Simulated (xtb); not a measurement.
xtb input (GFN2-xTB):

```bash
xtb mol.xyz --gfn 2 --sp --chrg -1 --uhf 0
```
mol.xyz:
```
8

O      0.39958647     1.19705172     0.49062668
C      0.16077201     0.04986817     0.01460440
N      0.99490316    -0.87693290    -0.41154964
C     -1.32751809    -0.33678506    -0.08884436
H     -1.84871721     0.39581689    -0.71352551
H     -1.46283536    -1.33583130    -0.50633873
H     -1.78317322    -0.28964351     0.90550806
H      1.93418841    -0.48672424    -0.28437002
```

Output:

```
           -------------------------------------------------
          |                Calculation Setup                |
           -------------------------------------------------

           -------------------------------------------------
          |                 G F N 2 - x T B                 |
           -------------------------------------------------

        Reference                      10.1021/acs.jctc.8b01176
      * Hamiltonian:
        H0-scaling (s, p, d)           1.850000    2.230000    2.230000
        zeta-weighting                 0.500000
      * Dispersion:
        s8                             2.700000
        a1                             0.520000
        a2                             5.000000
        s9                             5.000000
      * Repulsion:
        kExp                           1.500000    1.000000
        rExp                           1.000000
      * Coulomb:
        alpha                          2.000000
        third order                    shell-resolved
        anisotropic                    true
        a3                             3.000000
        a5                             4.000000
        cn-shift                       1.200000
        cn-exp                         4.000000
        max-rad                        5.000000

          ...................................................
          :                      SETUP                      :
          :.................................................:
          :  # basis functions                  20          :
          :  # atomic orbitals                  20          :
          :  # shells                           12          :
          :  # electrons                        24          :
          :  max. iterations                   250          :
          :  Hamiltonian                  GFN2-xTB          :
          :  restarted?                      false          :
          :  GBSA solvation                  false          :
          :  PC potential                    false          :
          :  electronic temp.          300.0000000     K    :
          :  accuracy                    1.0000000          :
          :  -> integral cutoff          0.2500000E+02      :
          :  -> integral neglect         0.1000000E-07      :
          :  -> SCF convergence          0.1000000E-05 Eh   :
          :  -> wf. convergence          0.1000000E-03 e    :
          :  Broyden damping             0.4000000          :
          :  net charge                         -1          :
          :  unpaired electrons                  0          :
          ...................................................

 iter      E             dE          RMSdq      gap      omega  full diag
   1    -13.5854261 -0.135854E+02  0.458E+00    5.43       0.0  T
   2    -13.6264561 -0.410300E-01  0.200E+00    4.99       1.0  T
   3    -13.6268970 -0.440882E-03  0.105E+00    5.13       1.0  T
   4    -13.6269986 -0.101676E-03  0.268E-01    4.96       1.0  T
   5    -13.6273853 -0.386647E-03  0.916E-02    5.01       1.0  T
   6    -13.6273833  0.199471E-05  0.336E-02    5.03       1.1  T
   7    -13.6273890 -0.568323E-05  0.973E-03    5.02       3.6  T
   8    -13.6273891 -0.148647E-06  0.534E-03    5.02       6.6  T
   9    -13.6273893 -0.153276E-06  0.104E-03    5.02      34.0  T
  10    -13.6273893 -0.245096E-08  0.138E-04    5.02     255.4  T
  11    -13.6273893  0.915268E-10  0.143E-04    5.02     248.0  T

   *** convergence criteria satisfied after 11 iterations ***

         #    Occupation            Energy/Eh            Energy/eV
      -------------------------------------------------------------
         1        2.0000           -0.4318062             -11.7500
       ...           ...                  ...                  ...
         6        2.0000           -0.3000385              -8.1645
         7        2.0000           -0.2655745              -7.2266
         8        2.0000           -0.2469782              -6.7206
         9        2.0000           -0.2389769              -6.5029
        10        2.0000           -0.1583451              -4.3088
        11        2.0000           -0.1362250              -3.7069
        12        2.0000           -0.1336345              -3.6364 (HOMO)
        13                          0.0508264               1.3831 (LUMO)
        14                          0.3048226               8.2946
        15                          0.3483483               9.4790
        16                          0.3767162              10.2510
        17                          0.3851007              10.4791
       ...                                ...                  ...
        20                          0.8084427              21.9988
      -------------------------------------------------------------
                  HL-Gap            0.1844609 Eh            5.0194 eV
             Fermi-level           -0.0414041 Eh           -1.1267 eV

 SCC (total)                   0 d,  0 h,  0 min,  0.005 sec
 SCC setup                      ...        0 min,  0.000 sec (  3.129%)
 Dispersion                     ...        0 min,  0.000 sec (  1.229%)
 classical contributions        ...        0 min,  0.000 sec (  0.914%)
 integral evaluation            ...        0 min,  0.001 sec ( 13.098%)
 iterations                     ...        0 min,  0.003 sec ( 52.436%)
 molecular gradient             ...        0 min,  0.001 sec ( 25.283%)
 printout                       ...        0 min,  0.000 sec (  3.551%)

         :::::::::::::::::::::::::::::::::::::::::::::::::::::
         ::                     SUMMARY                     ::
         :::::::::::::::::::::::::::::::::::::::::::::::::::::
         :: total energy             -13.495516319604 Eh    ::
         :: gradient norm              0.028782780413 Eh/a0 ::
         :: HOMO-LUMO gap              5.019435754972 eV    ::
         ::.................................................::
         :: SCC energy               -13.627388754320 Eh    ::
         :: -> isotropic ES            0.198180067799 Eh    ::
         :: -> anisotropic ES          0.004425240137 Eh    ::
         :: -> anisotropic XC          0.004931161879 Eh    ::
         :: -> dispersion             -0.003829582458 Eh    ::
         :: repulsion energy           0.131872434716 Eh    ::
         :: add. restraining           0.000000000000 Eh    ::
         :: total charge              -1.000000000000 e     ::
         :::::::::::::::::::::::::::::::::::::::::::::::::::::

           -------------------------------------------------
          |                Property Printout                |
           -------------------------------------------------

    * Orbital Energies and Occupations

         #    Occupation            Energy/Eh            Energy/eV
      -------------------------------------------------------------
         1        2.0000           -0.4318062             -11.7500
         2        2.0000           -0.4082002             -11.1077
         3        2.0000           -0.3763687             -10.2415
         4        2.0000           -0.3237142              -8.8087
         5        2.0000           -0.3045334              -8.2868
         6        2.0000           -0.3000385              -8.1645
         7        2.0000           -0.2655745              -7.2266
         8        2.0000           -0.2469782              -6.7206
         9        2.0000           -0.2389769              -6.5029
        10        2.0000           -0.1583451              -4.3088
        11        2.0000           -0.1362250              -3.7069
        12        2.0000           -0.1336345              -3.6364 (HOMO)
        13                          0.0508264               1.3831 (LUMO)
Note: The following floating-point exceptions are signalling: IEEE_UNDERFLOW_FLAG IEEE_DENORMAL
normal termination of xtb
        14                          0.3048226               8.2946
        15                          0.3483483               9.4790
        16                          0.3767162              10.2510
        17                          0.3851007              10.4791
        18                          0.4049757              11.0200
        19                          0.5537958              15.0695
        20                          0.8084427              21.9988
      -------------------------------------------------------------
                  HL-Gap            0.1844609 Eh            5.0194 eV
             Fermi-level           -0.0414041 Eh           -1.1267 eV

     #   Z          covCN         q      C6AA      α(0)
     1   8 O        0.856    -0.651    27.399     7.018
     2   6 C        2.739     0.264    22.539     7.773
     3   7 N        1.776    -0.550    35.964     8.881
     4   6 C        3.752    -0.101    22.485     6.762
     5   1 H        0.924    -0.009     3.225     2.808
     6   1 H        0.924    -0.005     3.153     2.777
     7   1 H        0.924    -0.009     3.225     2.808
     8   1 H        0.860     0.061     2.206     2.327

 Mol. C6AA /au·bohr⁶  :        756.308432
 Mol. C8AA /au·bohr⁸  :      15933.600429
 Mol. α(0) /au        :         41.153979

Wiberg/Mayer (AO) data.
largest (>0.10) Wiberg bond orders for each atom

 ---------------------------------------------------------------------------
     #   Z sym  total        # sym  WBO       # sym  WBO       # sym  WBO
 ---------------------------------------------------------------------------
     1   8 O    1.772 --     2 C    1.460     3 N    0.247
     2   6 C    3.958 --     3 N    1.550     1 O    1.460     4 C    0.942
     3   7 N    2.800 --     2 C    1.550     8 H    0.970     1 O    0.247
     4   6 C    3.980 --     6 H    0.991     7 H    0.984     5 H    0.984
                             2 C    0.942
     5   1 H    1.000 --     4 C    0.984
     6   1 H    1.000 --     4 C    0.991
     7   1 H    1.000 --     4 C    0.984
     8   1 H    0.996 --     3 N    0.970
 ---------------------------------------------------------------------------

Topologies differ in total number of bonds
Writing topology from bond orders to xtbtopo.mol

molecular dipole:
                 x           y           z       tot (Debye)
 q only:       -0.891      -0.516      -0.183
   full:       -1.001      -0.340      -0.103       2.699
molecular quadrupole (traceless):
                xx          xy          yy          xz          yz          zz
 q only:        0.523       0.320      -3.218       0.276      -3.072       2.695
  q+dip:        2.572       0.806      -5.297       0.420      -4.186       2.724
   full:        2.489       0.931      -5.575       0.497      -4.524       3.086

           -------------------------------------------------
          | TOTAL ENERGY              -13.495516319604 Eh   |
          | GRADIENT NORM               0.028782780413 Eh/α |
          | HOMO-LUMO GAP               5.019435754972 eV   |
           -------------------------------------------------

------------------------------------------------------------------------
------------------------------------------------------------------------
 total:
 SCF:
```

It need not be the lowest isomer of its formula. Whether it binds its extra electron was not tested at this geometry.
